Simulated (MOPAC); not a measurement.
**PM6-DH+ run of C2H5Cl (chloroethane)**

Aim: the adiabatic ionisation energy of C2H5Cl (chloroethane) at PM6-DH+, from 2 runs. 

Program for the calculation: MOPAC 23.2.5.

**The experiment to reproduce.**

Active Thermochemical Tables quotes, for the gas at 298.15 K: heat of formation -26.6 kcal/mol.

The runs below are set against these values where they give the same quantity.

### 1 The structure to begin with

The species is C2H5Cl (8 atoms), meant as a singlet with charge 0. As SMILES, `CCCl`. All atoms were displaced at random from a relaxed shape. The run starts from this shape.

Bond lengths: C1–C2 1.500 Å, C2–Cl3 1.796 Å, C1–H4 1.111 Å, C1–H5 1.101 Å, C1–H6 1.078 Å, C2–H7 1.101 Å, C2–H8 1.063 Å. Some angles: C1–C2–Cl3 112.0°, C1–C2–H7 111.9°, C1–C2–H8 112.3°, Cl3–C2–H7 105.8°, Cl3–C2–H8 107.2°, C2–C1–H4 109.6°, C2–C1–H5 111.0°, C2–C1–H6 110.9°, H7–C2–H8 107.2°, H4–C1–H5 108.4°.

### 2 A geometry optimisation at PM6-DH+

Contents of input.mop:

```
PM6-DH+ CYCLES=300 BONDS DISP GNORM=0.02 PRECISE AUX(PRECISION=6) T=10M THREADS=1
job C2H5Cl

C     -0.453246 +1     0.585800 +1    -0.309206 +1
C      0.268469 +1    -0.606451 +1     0.244819 +1
Cl     1.875884 +1    -0.167659 +1     0.914646 +1
H     -1.430634 +1     0.267040 +1    -0.729826 +1
H      0.130867 +1     1.061730 +1    -1.111452 +1
H     -0.639781 +1     1.315090 +1     0.462091 +1
H      0.463044 +1    -1.365637 +1    -0.528546 +1
H     -0.276916 +1    -1.083065 +1     1.023176 +1
```

Launch:

```sh
$ mopac input.mop
```

input.out, cut to the lines that bear on the results:

```text
MOPAC v23.2.5
PM6-DH+ CALCULATION RESULTS
[...]
 *  GNORM      - EXIT WHEN GRADIENT NORM DROPS BELOW 0.020
[...]
           Empirical Formula: C2 H5 Cl  =     8 atoms
      MOLECULAR POINT GROUP   :   Cs
[...]
 CYCLE:     1 TIME:   0.000 TIME LEFT: 10.00M  GRAD.:    39.838 HEAT: -22.78992
[...]
 CYCLE:    31 TIME:   0.008 TIME LEFT: 10.00M  GRAD.:     0.013 HEAT: -24.00831
[...]
     SCF FIELD WAS ACHIEVED
[...]
                              SUM =        -24.00831 KCAL/MOL = FINAL HEAT OF FORMATION
          TOTAL ENERGY            =       -567.95730 EV
          ELECTRONIC ENERGY       =      -1585.55011 EV
          CORE-CORE REPULSION     =       1017.59281 EV
          COSMO AREA              =         96.39 SQUARE ANGSTROMS
          COSMO VOLUME            =         80.62 CUBIC ANGSTROMS
          GRADIENT NORM           =          0.01266          =       0.00448 PER ATOM
          IONIZATION POTENTIAL    =         10.606182 EV
          HOMO LUMO ENERGIES (EV) =        -10.606  0.901
          NO. OF FILLED LEVELS    =         10
          MOLECULAR WEIGHT        =         64.5145         POINT GROUP:  Cs
[...]
                             CARTESIAN COORDINATES
   1    C       -0.439895022     0.579454413    -0.305657595
   2    C        0.265592136    -0.640851515     0.237650472
   3   Cl        1.862972784    -0.146169181     0.908651263
   4    H       -1.420702407     0.320144170    -0.725741844
   5    H        0.141430765     1.067193042    -1.101264686
   6    H       -0.604490767     1.337169641     0.473826691
   7    H        0.465578061    -1.396006560    -0.545191243
   8    H       -0.294818500    -1.120136621     1.061864991
           Empirical Formula: C2 H5 Cl  =     8 atoms
      MOLECULAR POINT GROUP   :   Cs
[...]
              NET ATOMIC CHARGES AND DIPOLE CONTRIBUTIONS
  ATOM NO.   TYPE          CHARGE      No. of ELECS.   s-Pop       p-Pop       d-Pop
    1          C          -0.483189        4.4832     1.08361     3.39958
    2          C          -0.117878        4.1179     1.11111     3.00677
    3         Cl          -0.192483        7.1925     1.99118     5.19491     0.00639
    4          H           0.160117        0.8399     0.83988
    5          H           0.169009        0.8310     0.83099
    6          H           0.168999        0.8310     0.83100
    7          H           0.147712        0.8523     0.85229
    8          H           0.147713        0.8523     0.85229
 DIPOLE           X         Y         Z       TOTAL
 POINT-CHG.    -2.199    -0.434    -0.966     2.441
 HYBRID         0.137     0.093     0.049     0.172
 SUM           -2.063    -0.341    -0.918     2.283
[...]
 * JOB ENDED NORMALLY *
[...]
```

It took 0.12 s on 1 thread of Arm Neoverse N1, shared host.

The path in brief:

```
step  energy from the first frame kept (eV)  largest force (eV/Å)
   0                                 0.0000                1.2024
   2                                -0.0369                0.5492
   4                                -0.0478                0.2093
   6                                -0.0499                0.1553
   8                                -0.0511                0.0724
  10                                -0.0522                0.0703
  12                                -0.0527                0.0281
  14                                -0.0528                0.0086
  16                                -0.0528                0.0057
  18                                -0.0528                0.0031
  20                                -0.0528                0.0046
  22                                -0.0528                0.0078
  24                                -0.0528                0.0092
  26                                -0.0528                0.0050
  28                                -0.0528                0.0012
  30                                -0.0528                0.0003
```

After the run. Bond lengths: C1–C2 1.511 Å, C2–Cl3 1.802 Å, C1–H4 1.098 Å, C1–H5 1.099 Å, C1–H6 1.099 Å, C2–H7 1.106 Å, C2–H8 1.106 Å. Some angles: C1–C2–Cl3 109.0°, C1–C2–H7 112.4°, C1–C2–H8 112.4°, Cl3–C2–H7 106.9°, Cl3–C2–H8 106.9°, C2–C1–H4 111.3°, C2–C1–H5 111.8°, C2–C1–H6 111.8°, H7–C2–H8 108.9°, H4–C1–H5 107.5°.

### 3 The doublet cation: a structure relaxation at PM6-DH+

Contents of run.mop:

```
charge=1 disp doublet cycles=300 uhf gnorm=0.05 pm6-dh+ aux(precision=9) threads=1
C2H5Cl charge 1

C -0.439895 1 0.579454 1 -0.305658 1
C 0.265592 1 -0.640852 1 0.237650 1
Cl 1.862973 1 -0.146169 1 0.908651 1
H -1.420702 1 0.320144 1 -0.725742 1
H 0.141431 1 1.067193 1 -1.101265 1
H -0.604491 1 1.337170 1 0.473827 1
H 0.465578 1 -1.396007 1 -0.545191 1
H -0.294818 1 -1.120137 1 1.061865 1
```

Launch:

```sh
$ mopac run.mop
```

run.out:

```text
MOPAC v23.2.5
PM6-DH+ CALCULATION RESULTS

 *  PM6-DH+    - CORRECT DISPERSION AND HYDROGEN BOND TERMS USING PM6-DH+
 *  DOUBLET    - SPIN STATE DEFINED AS A DOUBLET
 *  UHF        - UNRESTRICTED HARTREE-FOCK CALCULATION
 *
 *
 *
 *                 CHARGE ON SYSTEM = +1
 *
 *
 *
 *  THREADS=1  - MULTI-THREADING NOT USED
 *  CYCLES=    - DO A MAXIMUM OF 300 STEPS
 *  GNORM      - EXIT WHEN GRADIENT NORM DROPS BELOW 0.050
 *  AUX        - OUTPUT AUXILIARY INFORMATION
 *  DISP       - PRINT DISPERSION AND HYDROGEN BOND ENERGIES
charge=1 disp doublet cycles=300 uhf gnorm=0.05 pm6-dh+ aux(precision=9) threads=1
 C2H5Cl charge 1

   ATOM   CHEMICAL          X               Y               Z
  NUMBER   SYMBOL      (ANGSTROMS)     (ANGSTROMS)     (ANGSTROMS)

     1       C         -0.43989500  *   0.57945400  *  -0.30565800  *
     2       C          0.26559200  *  -0.64085200  *   0.23765000  *
     3      Cl          1.86297300  *  -0.14616900  *   0.90865100  *
     4       H         -1.42070200  *   0.32014400  *  -0.72574200  *
     5       H          0.14143100  *   1.06719300  *  -1.10126500  *
     6       H         -0.60449100  *   1.33717000  *   0.47382700  *
     7       H          0.46557800  *  -1.39600700  *  -0.54519100  *
     8       H         -0.29481800  *  -1.12013700  *   1.06186500  *

          CARTESIAN COORDINATES

    NO.       ATOM           X           Y           Z

     1         C         -0.4399      0.5795     -0.3057
     2         C          0.2656     -0.6409      0.2377
     3        Cl          1.8630     -0.1462      0.9087
     4         H         -1.4207      0.3201     -0.7257
     5         H          0.1414      1.0672     -1.1013
     6         H         -0.6045      1.3372      0.4738
     7         H          0.4656     -1.3960     -0.5452
     8         H         -0.2948     -1.1201      1.0619

 "Third-Generation Hydrogen-Bonding Corrections for Semiempirical QM Methods and Force Fields"

           Empirical Formula: C2 H5 Cl  =     8 atoms

      MOLECULAR POINT GROUP   :   Cs

 DOUBLET STATE CALCULATION

          UHF CALCULATION, NO. OF ALPHA ELECTRONS =   10
                           NO. OF BETA  ELECTRONS =    9

          Geometry optimization using EF

          DIAGONAL MATRIX USED AS START HESSIAN

 CYCLE:     1 TIME:   0.016 TIME LEFT:  2.00D  GRAD.:    51.184 HEAT:  216.0504
 CYCLE:     2 TIME:   0.008 TIME LEFT:  2.00D  GRAD.:    33.902 HEAT:  214.7445
 CYCLE:     3 TIME:   0.008 TIME LEFT:  2.00D  GRAD.:    27.097 HEAT:  214.0958
 CYCLE:     4 TIME:   0.000 TIME LEFT:  2.00D  GRAD.:    34.343 HEAT:  213.9626
 CYCLE:     5 TIME:   0.008 TIME LEFT:  2.00D  GRAD.:    21.289 HEAT:  213.5984
 CYCLE:     6 TIME:   0.000 TIME LEFT:  2.00D  GRAD.:    16.291 HEAT:  213.4691
 CYCLE:     7 TIME:   0.000 TIME LEFT:  2.00D  GRAD.:     9.401 HEAT:  213.3300
 CYCLE:     8 TIME:   0.008 TIME LEFT:  2.00D  GRAD.:     7.146 HEAT:  213.2752
 CYCLE:     9 TIME:   0.000 TIME LEFT:  2.00D  GRAD.:     5.043 HEAT:  213.2387
 CYCLE:    10 TIME:   0.000 TIME LEFT:  2.00D  GRAD.:     2.685 HEAT:  213.2130
 CYCLE:    11 TIME:   0.008 TIME LEFT:  2.00D  GRAD.:     2.105 HEAT:  213.1995
 CYCLE:    12 TIME:   0.000 TIME LEFT:  2.00D  GRAD.:     1.663 HEAT:  213.1897
 CYCLE:    13 TIME:   0.000 TIME LEFT:  2.00D  GRAD.:     1.140 HEAT:  213.1831
 CYCLE:    14 TIME:   0.008 TIME LEFT:  2.00D  GRAD.:     0.703 HEAT:  213.1814
 CYCLE:    15 TIME:   0.000 TIME LEFT:  2.00D  GRAD.:     0.451 HEAT:  213.1806
 CYCLE:    16 TIME:   0.000 TIME LEFT:  2.00D  GRAD.:     0.298 HEAT:  213.1802
 CYCLE:    17 TIME:   0.008 TIME LEFT:  2.00D  GRAD.:     0.173 HEAT:  213.1800
 CYCLE:    18 TIME:   0.000 TIME LEFT:  2.00D  GRAD.:     0.110 HEAT:  213.1799
 CYCLE:    19 TIME:   0.000 TIME LEFT:  2.00D  GRAD.:     0.060 HEAT:  213.1798
 CYCLE:    20 TIME:   0.000 TIME LEFT:  2.00D  GRAD.:     0.048 HEAT:  213.1798

     GRADIENT =  0.04760 IS LESS THAN CUTOFF =  0.05000

 -------------------------------------------------------------------------------
 charge=1 disp doublet cycles=300 uhf gnorm=0.05 pm6-dh+ aux(precision=9) threads=1
 C2H5Cl charge 1

     GEOMETRY OPTIMISED USING EIGENVECTOR FOLLOWING (EF).
     SCF FIELD WAS ACHIEVED

                              PM6-DH+ CALCULATION

          FINAL HEAT OF FORMATION =        213.17980 KCAL/MOL =     891.94428 KJ/MOL

          TOTAL ENERGY            =     -12860.20883 KCAL/MOL = ELECTRONIC ENERGY + CORE-CORE REPULSION
          ENERGY OF ATOMS         =      13073.53692 KCAL/MOL
                              SUM =        213.32809 KCAL/MOL
          DISPERSION ENERGY       =         -0.14829 KCAL/MOL
                              SUM =        213.17980 KCAL/MOL = FINAL HEAT OF FORMATION

          TOTAL ENERGY            =       -557.67144 EV
          ELECTRONIC ENERGY       =      -1582.43014 EV
          CORE-CORE REPULSION     =       1024.75870 EV
          COSMO AREA              =         95.63 SQUARE ANGSTROMS
          COSMO VOLUME            =         79.44 CUBIC ANGSTROMS

          GRADIENT NORM           =          0.04760          =       0.01683 PER ATOM
          IONIZATION POTENTIAL    =         17.028598 EV
          ALPHA SOMO LUMO (EV)    =        -17.414 -5.751
          BETA  SOMO LUMO (EV)    =        -17.029 -9.815
          NO. OF ALPHA ELECTRONS  =         10
          NO. OF BETA  ELECTRONS  =          9
          MOLECULAR WEIGHT        =         64.5145         POINT GROUP:  Cs

          MOLECULAR DIMENSIONS (Angstroms)

            Atom       Atom       Distance
            H     4   Cl     3     3.66171
            H     7    H     6     3.02484
            H     5    H     8     2.83563

          SCF CALCULATIONS        =         22

          WALL-CLOCK TIME         =      0.086 SECONDS
          COMPUTATION TIME        =      0.084 SECONDS

   ATOM   CHEMICAL          X               Y               Z
  NUMBER   SYMBOL      (ANGSTROMS)     (ANGSTROMS)     (ANGSTROMS)

     1       C         -0.43162036  *   0.58585808  *  -0.30293027  *
     2       C          0.33363202  *  -0.57486687  *   0.25609866  *
     3      Cl          1.83958423  *  -0.17269019  *   0.90543483  *
     4       H         -1.41887587  *   0.27708028  *  -0.70337154  *
     5       H          0.08344996  *   1.08886756  *  -1.14232732  *
     6       H         -0.64814598  *   1.37160747  *   0.44426478  *
     7       H          0.43160221  *  -1.43728781  *  -0.49855035  *
     8       H         -0.28576105  *  -1.18450431  *   1.00945047  *

                             CARTESIAN COORDINATES

   1    C       -0.431620361     0.585858077    -0.302930266
   2    C        0.333632017    -0.574866875     0.256098664
   3   Cl        1.839584227    -0.172690191     0.905434829
   4    H       -1.418875875     0.277080279    -0.703371539
   5    H        0.083449958     1.088867562    -1.142327319
   6    H       -0.648145981     1.371607465     0.444264780
   7    H        0.431602214    -1.437287811    -0.498550354
   8    H       -0.285761047    -1.184504313     1.009450474

           Empirical Formula: C2 H5 Cl  =     8 atoms

      MOLECULAR POINT GROUP   :   Cs

          ALPHA EIGENVALUES
 -34.62007 -31.59936 -27.66757 -22.42774 -22.08010 -20.55826 -18.83340 -18.09765
 -17.51226 -17.41449  -5.75094  -2.00244  -1.93590  -1.03823   0.62661   0.63214
   1.63758  71.12991  71.13349  71.53000  72.00134  72.11590

           BETA EIGENVALUES
 -33.77726 -29.44865 -26.72827 -22.04377 -21.17749 -20.41309 -18.02478 -17.68580
 -17.02860  -9.81472  -5.37334  -1.94717  -1.67248  -0.90565   0.63674   0.64657
   1.64335  72.06589  72.08373  72.22289  72.43627  72.44542

              NET ATOMIC CHARGES AND DIPOLE CONTRIBUTIONS

  ATOM NO.   TYPE          CHARGE      No. of ELECS.   s-Pop       p-Pop       d-Pop
    1          C          -0.471759        4.4718     1.08231     3.38945
    2          C          -0.347189        4.3472     1.13289     3.21430
    3         Cl           0.638520        6.3615     1.98546     4.36671     0.00931
    4          H           0.211829        0.7882     0.78817
    5          H           0.202642        0.7974     0.79736
    6          H           0.202379        0.7976     0.79762
    7          H           0.281786        0.7182     0.71821
    8          H           0.281792        0.7182     0.71821
 DIPOLE           X         Y         Z       TOTAL
 POINT-CHG.    -0.362    -1.335     0.051     1.384
 HYBRID         0.146    -0.132     0.091     0.217
 SUM           -0.216    -1.466     0.142     1.489

          ATOMIC ORBITAL ELECTRON POPULATIONS

     Atom    s        px        py        pz      x^2-y^2     xz        z^2       yz        xy
    1  C   1.08231   1.15544   1.05273   1.18128
    2  C   1.13289   0.96313   1.12464   1.12652
    3 Cl   1.98546   1.16217   1.93250   1.27204   0.00255   0.00279   0.00111   0.00066   0.00221
    4  H   0.78817
    5  H   0.79736
    6  H   0.79762
    7  H   0.71821
    8  H   0.71821

                    (SZ)    =    0.500000
                    (S**2)  =    0.752965

          ATOMIC ORBITAL SPIN POPULATIONS

    Atom   Total    s     px     py     pz   x^2-y^2  xz     z^2    yz     xy
         Atomic
    1  C  0.0021 -0.001 -0.000 -0.002  0.005
    2  C  0.0602 -0.007 -0.003 -0.010  0.080
    3 Cl  0.7753  0.004  0.158  0.018  0.596 -0.000 -0.000 -0.000 -0.000 -0.000
    4  H -0.0018 -0.002
    5  H  0.0070  0.007
    6  H  0.0067  0.007
    7  H  0.0752  0.075
    8  H  0.0752  0.075

 *                    *
 * JOB ENDED NORMALLY *
 *                    *

 TOTAL JOB TIME:             0.09 SECONDS

 == MOPAC DONE ==
```

Run time: 0.1 s. Hardware: 1 thread of Arm Neoverse N1, shared host.

Steps, from the record of the run:

```
step  energy from the first frame kept (eV)  largest force (eV/Å)
   0                                 0.0000                1.6022
   1                                -0.0566                1.0216
   2                                -0.0848                0.6409
   3                                -0.0905                0.8087
   4                                -0.1063                0.6607
   5                                -0.1119                0.4342
   6                                -0.1180                0.2176
   7                                -0.1203                0.1716
   8                                -0.1219                0.1333
   9                                -0.1230                0.0682
  10                                -0.1236                0.0513
  11                                -0.1241                0.0417
  12                                -0.1243                0.0337
  13                                -0.1244                0.0168
  14                                -0.1244                0.0102
  15                                -0.1245                0.0063
  16                                -0.1245                0.0039
  17                                -0.1245                0.0025
  18                                -0.1245                0.0014
  19                                -0.1245                0.0012
```

After the run. Bond lengths: C1–C2 1.498 Å, C2–Cl3 1.689 Å, C1–H4 1.109 Å, C1–H5 1.106 Å, C1–H6 1.106 Å, C2–H7 1.150 Å, C2–H8 1.150 Å. Some angles: C1–C2–Cl3 114.5°, C1–C2–H7 112.3°, C1–C2–H8 112.3°, Cl3–C2–H7 110.8°, Cl3–C2–H8 110.8°, C2–C1–H4 111.9°, C2–C1–H5 113.4°, C2–C1–H6 113.5°, H7–C2–H8 94.5°, H4–C1–H5 105.5°.

### 4 Outcome

At PM6-DH+:

| quantity | value |
| --- | --- |
| run 1, PM6-DH+: total energy at the end | -20.87205 Eh |
| run 1, PM6-DH+: dipole moment | 2.28 D |
| run 1, PM6-DH+: HOMO energy | -10.61 eV |
| run 1, PM6-DH+: LUMO energy | 0.90 eV |
| run 1, PM6-DH+: HOMO–LUMO gap | 11.51 eV |
| run 1, PM6-DH+: dispersion energy | -0.58 kJ/mol |
| run 1, PM6-DH+: heat of formation | -24.0 kcal/mol |
| doublet cation: total energy at the end | -20.49405 Eh |
| doublet cation: HOMO energy (over α and β) | -17.03 eV |
| doublet cation: LUMO energy (over α and β) | -9.81 eV |
| doublet cation: dispersion energy | -0.62 kJ/mol |
| doublet cation: heat of formation | 213.2 kcal/mol |
| doublet cation: ⟨S²⟩ | 0.753 |
| adiabatic ionisation energy (to the doublet cation, no zero-point term) | 10.285 eV |

In words: The adiabatic ionisation energy (to the doublet cation, no zero-point term) is 10.29 eV (992 kJ/mol). The optimisation (run 1, PM6-DH+) took 30 steps and changed the energy by -0.053 eV. The measured heat of formation at 298 K is -26.6 kcal/mol (Active Thermochemical Tables); the method is off by +2.6 kcal/mol. The optimisation (doublet cation) took 19 steps and changed the energy by -0.124 eV.
